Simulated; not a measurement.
For cubic BN, PBEsol (plane waves, PAW) gives:

- lattice constant a = 3.606 Å
- bulk modulus = 386 GPa
- cohesive energy = 7.41 eV/atom
- band gap at the measured cell = 4.29 eV
- elastic constant C11 = 793 GPa
- elastic constant C44 = 456 GPa
- Voigt–Reuss–Hill shear modulus = 388 GPa

Task: What does HSE06 (PAW) give for the same quantities?

Result: 
- lattice constant a: 3.596 Å (shrinks by 0.3 %)
- bulk modulus: 404 GPa (rises by 4.7 %)
- cohesive energy: 6.85 eV/atom (falls by 0.56 eV/atom)
- band gap at the measured cell: 5.79 eV (increases by 1.50 eV)
- elastic constant C11: 841 GPa (goes up by 6.1 %)
- elastic constant C44: 482 GPa (rises by 5.7 %)
- Voigt–Reuss–Hill shear modulus: 413 GPa (grows by 6.4 %)

For comparison: lattice constant a 3.593 Å (measured, corrected for zero-point motion; as tabulated in Goldzak et al. (2022), arXiv:2208.04865); bulk modulus 410 GPa (measured, 0 K value with the zero-point phonon effect removed, our sources range from 388 to 410; as tabulated in Mejia-Rodriguez and Trickey (2018), arXiv:1807.09216); cohesive energy 6.76 eV/atom (measured, static lattice: zero-point vibration energy added; as tabulated in Mejia-Rodriguez and Trickey (2018), arXiv:1807.09216); band gap 6.2 eV (measured, 300 K, not corrected to a static lattice; as tabulated in arXiv:1206.3780); elastic constant C11 820 GPa (measured, temperature not stated, no zero-point or thermal correction; as tabulated in Råsander and Moram (2015), arXiv:1505.02379); elastic constant C44 480 GPa (measured, temperature not stated, no zero-point or thermal correction; as tabulated in Råsander and Moram (2015), arXiv:1505.02379).

Changes are worked out from the printed values.

Unless a cell is named, each level is at its own relaxed cell (PBEsol 5.86, HSE06 5.81 Å³/atom).

Density-functional gaps are differences of (generalised) Kohn–Sham levels.

The program's density-functional and Hartree–Fock values are scalar-relativistic unless marked +SOC, with PAW data made under PBE.
